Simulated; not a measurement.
**HfSiO$_{4}$: Hf on a Si site**

These are results of DFT PBE, scalar-relativistic, plane waves, PAW, not measurements. (420 eV cutoff, 2×2×2 k-mesh, shifted by half a step, Gaussian smearing of 0.01 eV, collinear spin in charge +1, -1 alone)

Host crystal, relaxed:

```
Hf Si O
1.0
    -3.32275    3.32275    3.00722
     3.32275   -3.32275    3.00722
     3.32275    3.32275   -3.00722
Hf Si O
2 2 8
Direct
  0.75000 0.25000 0.50000
  0.00000 0.00000 0.00000
  0.25000 0.75000 0.50000
  0.50000 0.50000 0.00000
  0.13474 0.31893 0.81581
  0.06893 0.75313 0.68419
  0.50313 0.31893 0.18419
  0.06893 0.38474 0.31581
  0.61526 0.93107 0.68419
  0.68107 0.86526 0.18419
  0.24687 0.93107 0.31581
  0.68107 0.49687 0.81581
```

Supercell of 48 atoms, rows in host cell vectors: -2 -1 -1; 1 2 1; 1 0 -1. Atoms relax at the host's cell, keeping the symmetry that the supercell leaves at the site. The cell is small, so energies carry finite-size errors of tenths of an eV. The host's Kohn–Sham gap is 5.31 eV. Atoms are taken from and returned to the elements' standard states. Charged cells are corrected for image charges with the computed static dielectric tensor (mean 12.6) and aligned with the host's potential at far atoms (alignment terms reach 0.70 eV; the program doubts the alignment in some charges, where it is up to 0.70 eV). No band-filling term is added, and the Fermi level counts from the host's valence band top.

Spin-orbit coupling is left out, which matters for the bands and energies of heavy elements.

Defect: Hf on a Si site at (0.250, 0.750, 0.500) of the host cell.

What is the formation energy of the neutral defect?

0.76 eV.

Does the neutral defect carry a moment, and how do its surroundings relax?

The neutral run had no spin polarisation, so a moment wasn't tested. The nearest neighbours before are 4 O at 1.64 Å; after relaxation the atoms near the site are 4 O at 1.90 Å; the largest move is 0.28 Å.

Charges +1, 0, -1 were computed. Which is stable where in the gap?

Among the charges computed the stable one is 0 at the valence band top and stays so across the gap. In charge +1, -1 the extra carrier would gain by moving to a band edge of the host, so it isn't bound in the gap. In charge +1, -1 the cell has partly filled bands: a level of the defect may be part filled, the carrier may sit in the host's bands, or levels may cross between the k points, so transitions that involve it are doubtful. Without the alignment that the program doubts, the level (+1/0) would lie at 0.27 eV, inside the gap, so these runs don't decide whether the defect changes charge there. Levels between neighbouring charges: (+1/0) -0.19 eV, (0/-1) 5.34 eV.

Time and hardware: 7 of the runs behind this (inputs of 2 to 48 atoms) took 1.4 s to 12 min of wall time each (median 39 s), on 1 to 4 threads of Intel Xeon Platinum 8259CL (Skylake/Cascade Lake) or Intel Xeon Platinum 8488C (Sapphire Rapids), where recorded. For example: PBE single point, 13 s on 4 threads; PBE relaxation (3 runs), 2.6 to 12 min each on 4 threads. Launch command of the longest: `dft run input.yaml --threads 4 --pin off --max-ram 10240MiB --backend cpu --events-out ev --progress --plain --runs-dir out`. The times give a sense of scale, and aren't a controlled comparison. Some machines were shared, and the program was a development build.
